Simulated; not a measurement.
Results of r²SCAN (plane waves, PAW) for rock-salt RbCl.

Settings: plane-wave cutoff 560 eV, 10×10×10 k mesh, Fermi–Dirac smearing 0.01 eV, scalar-relativistic PAW data made under PBE.

The direct gap at Γ against volume; x = 100 ln(V/36.179 Å³). One gap is withheld.

| V (Å³/atom) | x | gap (eV) |
|---|---|---|
| 34.008 | -6.19 | ? |
| 34.732 | -4.08 | 5.685 |
| 35.455 | -2.02 | 5.617 |
| 36.179 | 0.00 | 5.552 |
| 36.902 | 1.98 | 5.489 |
| 37.626 | 3.92 | 5.430 |
| 38.349 | 5.82 | 5.373 |

Problem. Fit a straight line to the rows shown, give the volume deformation potential and predict the withheld gap.

Solution. Means of the 6 rows: x̄ = 0.937, ȳ = 5.5243 eV. Σ(x − x̄)(y − ȳ) = -2.1632 and Σ(x − x̄)² = 68.622, so the slope is -0.0315 eV per unit of x, and dE_g/d ln V = 100 × (-0.0315) eV. At x = -6.19: 5.5243 + (-0.0315) × (-6.19 − (0.937)) = 5.749 eV. The run gives 5.756 eV, 0.007 eV above the line, as the curve bends the same way over all rows.

Measured, for comparison: band gap 8.5 eV (temperature not stated, not corrected to a static lattice, our sources range from 8.29 to 8.50; as tabulated in Aguado et al. (1998), arXiv:cond-mat/9809176).

Spin–orbit coupling is not included.
